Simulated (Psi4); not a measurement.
**C2H6OS (dimethyl sulfoxide), step by step**

We compute a structure relaxation (HF/6-31G*), then the harmonic vibrations (HF/6-31G*) of C2H6OS (dimethyl sulfoxide). 

Program for the calculation: Psi4 1.11.

**Measured values to compare with.**

NIST CCCBDB quotes, for the gas: dipole moment 3.96 D.

How close the calculation comes is told below.

## (1) The structure to begin with

C2H6OS has 10 atoms, charge 0, and is taken as a singlet. As SMILES, `CS(C)=O`. Geometry: relaxed at PBE0-D4/def2-TZVP. The run starts from this shape.

Bond lengths: C1–S2 1.799 Å, S2–C3 1.799 Å, S2–O4 1.481 Å, C1–H5 1.090 Å, C1–H6 1.091 Å, C1–H7 1.091 Å, C3–H8 1.091 Å, C3–H9 1.091 Å, C3–H10 1.090 Å. Some angles: C1–S2–C3 96.4°, C1–S2–O4 106.7°, C3–S2–O4 106.7°, S2–C1–H5 106.7°, S2–C1–H6 109.1°, S2–C1–H7 110.0°, S2–C3–H8 109.1°, S2–C3–H9 110.0°, S2–C3–H10 106.7°, H5–C1–H6 109.9°.

## (2) A structure relaxation at HF/6-31G(d) (density fitting, Cartesian functions) (run 1)

c2h6os.dat

```
memory 1600 mb

molecule {
  0 1
  C
  S 1 r2
  C 2 r3 1 a3
  O 2 r4 3 a4 1 d4
  H 1 r5 2 a5 4 d5
  H 1 r6 5 a6 2 d6
  H 1 r7 5 a7 6 d7
  H 3 r8 2 a8 4 d8
  H 3 r9 8 a9 2 d9
  H 3 r10 8 a10 9 d10

  r2 = 1.798761
  r3 = 1.798759
  a3 = 96.35413
  r4 = 1.481214
  a4 = 106.73448
  d4 = -109.6317
  r5 = 1.089891
  a5 = 106.73235
  d5 = -67.0794
  r6 = 1.091419
  a6 = 109.87445
  d6 = -118.16653
  r7 = 1.091442
  a7 = 109.79256
  d7 = -122.63129
  r8 = 1.09142
  a8 = 109.11976
  d8 = -51.69717
  r9 = 1.091442
  a9 = 111.22633
  d9 = 121.53657
  r10 = 1.0899
  a10 = 109.87285
  d10 = 121.77815
  units angstrom
}

set basis 6-31G*
set reference rhf
set geom_maxiter 60

E, wfn = optimize('scf', return_wfn=True)
```

On the command line:

```bash
$ psi4 -n 1 c2h6os.dat c2h6os.out
```

c2h6os.out:

```text
[...]
  Running in c1 symmetry.
[...]
  Nuclear repulsion =  185.060661360774645
[...]
  Multiplicity = 1
[...]
  Nalpha       = 21
  Nbeta        = 21
[...]
    Number of basis functions: 76
[...]
   @DF-RHF iter   1:  -551.38554571437760   -3.32854e-01   7.18350e-03 DIIS/ADIIS
[...]
   @DF-RHF iter   8:  -551.53686348133135   -3.06954e-12   3.95979e-09 DIIS
[...]
    Orbital Energies [Eh]
    ---------------------
    Doubly Occupied:
       1A    -92.060563     2A    -20.498857     3A    -11.258016
       4A    -11.258001     5A     -9.056856     6A     -6.739902
       7A     -6.739599     8A     -6.737381     9A     -1.335328
      10A     -1.066808    11A     -0.981225    12A     -0.816856
      13A     -0.643626    14A     -0.628403    15A     -0.625981
      16A     -0.589299    17A     -0.559330    18A     -0.548528
      19A     -0.509875    20A     -0.410393    21A     -0.358633
[...]
  @DF-RHF Final Energy:  -551.53686348133135
   => Energetics <=
    Nuclear Repulsion Energy =            185.0184540149616055
    One-Electron Energy =               -1126.2637145321127718
    Two-Electron Energy =                 389.7083970358198144
    Total Energy =                       -551.5368634813312383
[...]
 Multipole Moments:
 ------------------------------------------------------------------------------------
     Multipole            Electronic (a.u.)      Nuclear  (a.u.)        Total (a.u.)
 ------------------------------------------------------------------------------------
 L = 1.  Multiply by 2.5417464519 to convert [e a0] to [Debye]
 Dipole X            :          0.3688217           -1.5232261           -1.1544044
 Dipole Y            :          3.4844461           -4.4968305           -1.0123845
 Dipole Z            :          3.0460188           -3.9310132           -0.8849944
 Magnitude           :                                                    1.7722266
[...]
  -Total Gradient:
     Atom            X                  Y                   Z
    ------   -----------------  -----------------  -----------------
       1        0.000020713619     0.000037531406     0.000013261178
       2        0.000024163846     0.000032833600     0.000029723558
       3        0.000021282479     0.000018931436     0.000034880407
       4       -0.000104665509    -0.000066535347    -0.000058473756
       5        0.000004481303     0.000020769229    -0.000032622372
       6        0.000016049758    -0.000011514286    -0.000018362116
       7       -0.000001067026    -0.000004934017     0.000023427984
       8        0.000015716429    -0.000020412320    -0.000008910574
       9       -0.000001240427     0.000022789125    -0.000008094329
      10        0.000004565526    -0.000029458827     0.000025170020
[...]
    Final optimized geometry and variables:
    Molecular point group: c1
    Full point group: C1
    Geometry (in Angstrom), charge = 0, multiplicity = 1:
    C
    S             1          r2
    C             2          r3      1          a3
    O             2          r4      3          a4      1          d4
    H             1          r5      2          a5      4          d5
    H             1          r6      5          a6      2          d6
    H             1          r7      5          a7      6          d7
    H             3          r8      2          a8      4          d8
    H             3          r9      8          a9      2          d9
    H             3         r10      8         a10      9         d10
[...]
```

The script printed:

```text
Optimizer: Optimization complete!
```

Wall time 4.5 s (1 thread of Intel Xeon 6975P-C (Granite Rapids), shared host); peak memory 0.25 GiB.

Steps, from the record of the run:

| step | energy from the first frame kept (eV) | largest force (eV/Å) |
| --- | --- | --- |
| 0 | 0.0000 | 0.3633 |
| 1 | -0.0112 | 0.2121 |
| 2 | -0.0135 | 0.0947 |
| 3 | -0.0138 | 0.0326 |
| 4 | -0.0138 | 0.0071 |

After the run. Bond lengths: C1–S2 1.796 Å, S2–C3 1.796 Å, S2–O4 1.485 Å, C1–H5 1.082 Å, C1–H6 1.083 Å, C1–H7 1.083 Å, C3–H8 1.083 Å, C3–H9 1.083 Å, C3–H10 1.082 Å. Some angles: C1–S2–C3 97.7°, C1–S2–O4 106.7°, C3–S2–O4 106.7°, S2–C1–H5 107.5°, S2–C1–H6 109.7°, S2–C1–H7 110.2°, S2–C3–H8 109.7°, S2–C3–H9 110.2°, S2–C3–H10 107.5°, H5–C1–H6 109.1°.

## (3) The harmonic vibrations at HF/6-31G(d) (Cartesian functions) (run 2)

calc.in

```
memory 1.6 GB

molecule mol {
  0 1
  C
  S 1 R2
  C 2 R3 1 A3
  O 2 R4 3 A4 1 D4
  H 1 R5 2 A5 4 D5
  H 1 R6 5 A6 2 D6
  H 1 R7 5 A7 6 D7
  H 3 R8 2 A8 4 D8
  H 3 R9 8 A9 2 D9
  H 3 R10 8 A10 9 D10

  R2 = 1.796312
  R3 = 1.79631
  A3 = 97.68153
  R4 = 1.485492
  A4 = 106.70165
  D4 = -110.07348
  R5 = 1.081913
  A5 = 107.47764
  D5 = -67.06967
  R6 = 1.082902
  A6 = 109.14704
  D6 = -118.86837
  R7 = 1.083331
  A7 = 109.54293
  D7 = -121.40718
  R8 = 1.082902
  A8 = 109.66634
  D8 = -51.46764
  R9 = 1.083331
  A9 = 110.74485
  D9 = 121.82901
  R10 = 1.081913
  A10 = 109.14703
  D10 = 120.67436
  symmetry c1
}

set basis 6-31G*
set reference rhf
set t 400.0
set rotational_symmetry_number 1
set scf_type pk

energy_value, wavefunction = freq('scf', return_wfn=True)
```

On the command line:

```bash
$ psi4 calc.in calc.out -n 1
```

calc.out, cut to the lines that bear on the results:

```text
[...]
  Running in c1 symmetry.
[...]
  Nuclear repulsion =  185.018444283204104
[...]
  Multiplicity = 1
[...]
  Nalpha       = 21
  Nbeta        = 21
[...]
    Number of basis functions: 76
[...]
   @RHF iter   1:  -551.38517335449706   -3.15278e-01   7.21902e-03 DIIS/ADIIS
[...]
  -Total Gradient:
     Atom            X                  Y                   Z
    ------   -----------------  -----------------  -----------------
       1       -0.000000313257     0.000050742345    -0.000077825045
       2       -0.000328902239    -0.000113841774    -0.000098234660
       3        0.000000097424    -0.000069500892     0.000060429978
       4        0.000297286081     0.000108326344     0.000094408149
       5        0.000000835263     0.000005280347    -0.000021748897
       6        0.000004757904    -0.000004401405     0.000003489985
       7        0.000010428032     0.000000834653     0.000040938679
       8        0.000004397102     0.000002156324    -0.000004820475
       9        0.000010452859     0.000041039353    -0.000004761684
      10        0.000000960835    -0.000020635292     0.000008123969
[...]
   @RHF iter  12:  -551.53727789848267   -1.12550e-11   7.76275e-09 DIIS
[...]
  @RHF Final Energy:  -551.53727789848267
   => Energetics <=
    Nuclear Repulsion Energy =            185.0184442832041043
    One-Electron Energy =               -1126.2662257892320667
    Two-Electron Energy =                 389.7105036075453199
    Total Energy =                       -551.5372778984826709
[...]
 Multipole Moments:
 ------------------------------------------------------------------------------------
     Multipole            Electronic (a.u.)      Nuclear  (a.u.)        Total (a.u.)
 ------------------------------------------------------------------------------------
 L = 1.  Multiply by 2.5417464519 to convert [e a0] to [Debye]
 Dipole X            :          0.3696152           -1.5232258           -1.1536106
 Dipole Y            :          3.4852173           -4.4968282           -1.0116109
[...]
  ==> Harmonic Vibrational Analysis <==
[...]
  Freq [cm^-1]                 206.5919            253.6786            311.8250
[...]
  Freq [cm^-1]                 340.4100            399.0112            750.6493
[...]
  Freq [cm^-1]                1497.5943           1520.0323           1589.2713
[...]
  Freq [cm^-1]                1601.7108           1605.6626           1623.1652
[...]
```

Standard output:

```text
Warning: used thermodynamics relations inappropriate for low-frequency modes: ['206.5919' '253.6786' '311.8250' '340.4100' '399.0112']
```

Run time: 31 s. Hardware: 1 thread of Intel Xeon 6975P-C (Granite Rapids), shared host; peak memory 0.28 GiB.

## (4) Summary of results

```
                                                                quantity             value
                               run 1, HF/6-31G*: total energy at the end     -551.53686 Eh
                                         run 1, HF/6-31G*: dipole moment            4.50 D
                                           run 1, HF/6-31G*: HOMO energy          -9.76 eV
                                           run 1, HF/6-31G*: LUMO energy           5.49 eV
                                         run 1, HF/6-31G*: HOMO–LUMO gap          15.25 eV
                                          run 2, HF/6-31G*: total energy     -551.53728 Eh
                            run 2, HF/6-31G*: lowest harmonic wavenumber          207 cm⁻¹
                           run 2, HF/6-31G*: highest harmonic wavenumber         3326 cm⁻¹
                                     run 2, HF/6-31G*: zero-point energy      225.4 kJ/mol
run 2, HF/6-31G*: ideal-gas entropy at 400 K (symmetry number 1 as used)  78.3 cal/(mol K)
```

In words: The optimisation (run 1, HF/6-31G*) took 5 steps and changed the energy by -0.014 eV. All 24 modes (run 2, HF/6-31G*) are real, so the shape is a minimum at this level. At HF/6-31G*: The measured dipole moment is 3.96 D (NIST CCCBDB); the computed value is 0.54 D (14 %) too high.
